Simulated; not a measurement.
According to plane-wave PAW PBE, SnTe in the rock salt structure (Fm-3m) relaxes to a = 6.410 Å. Sn has 6 nearest neighbours from 3.20 Å (octahedral); Te has 6 nearest neighbours from 3.20 Å (octahedral). Its formation energy from the elements is -28 kJ/mol of atoms, with no fitted shifts.

It is gapped at this level: 0.05 eV (direct). The valence maximum lies at L and the conduction minimum at L (4 equivalent valleys). Gap from PBE with spin–orbit coupling: 0.11 eV (the band order may be inverted).

An equation-of-state fit gives a bulk modulus of 40.2 GPa.

Measured, for comparison: gap (eV) 0.30 [bulk gap, ARPES or transport; 0 K or low temperature; 4 K; as given in Yoichi Ando, Journal of the Physical Society of Japan (2013), arXiv:1304.5693] against 0.05 (0.11 with spin–orbit coupling); a (Å) 6.316 [room temperature; as given in Ayanesh Maiti, Ankita Singh, Kartik K. Iyer et al., Applied Physics Letters (2022), arXiv:2109.01420] against 6.410; B₀ (GPa) 37.8 [temperature not stated; as given in Cormac Toher, Corey Oses, Jose J. Plata et al., Physical Review Materials (2017), arXiv:1611.05714] against 40.2. The calculation is for a static lattice.

Symmetry was held in the PBE relaxation. The references are the lowest solids computed at this level, not always the standard phases. Spin–orbit coupling is left out wherever it is not named.

Potentials: the earlier of the program's two PAW sets.
